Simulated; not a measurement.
Q: PdS in space group P4_2/m (No. 84; Pd on 4j, Pd on 2e, Pd on 2c, S on 8k) is relaxed with the unnamed program at the PBE level (PAW). What lattice parameters of the conventional cell result?

A: a = 6.512 Å, c = 6.668 Å.

Q: Give the free coordinates with the occupied sites.

A: In one choice of origin and axes:

```
atom  site  symmetry       x       y       z
----  ----  --------  ------  ------  ------
Pd      4j       m..  0.4695  0.2572  0.0000
Pd      2e      -4..  0.0000  0.0000  0.2500
Pd      2c     2/m..  0.0000  0.5000  0.0000
S       8k         1  0.1934  0.3075  0.2277
```

Q: Is it a metal or does it have a gap at this level?

A: No gap at this level.

Measured, for comparison: gap (eV) 1.56 [optical gap; temperature not stated; as given in Muhammad Ali Ehsan, Huang Nay Ming, Vickie McKee et al., New Journal of Chemistry (2014), doi:10.1039/c4nj00564c] against 0.00 (no spin–orbit coupling). The calculation is for a static lattice.

The first step of the workflow began from a Materials Project structure, measured or hypothetical; the Crystallography Open Database files this formula in space group No. 84, but the cells were not matched. Its standing as an ambient phase is unchecked. The PBE relaxation kept the symmetry of its start; its stability against distortions is not shown here. No spin polarisation was allowed. Scalar-relativistic: spin–orbit coupling is off unless named, which matters more the heavier the elements.

Potentials: the later of the program's two PAW sets.
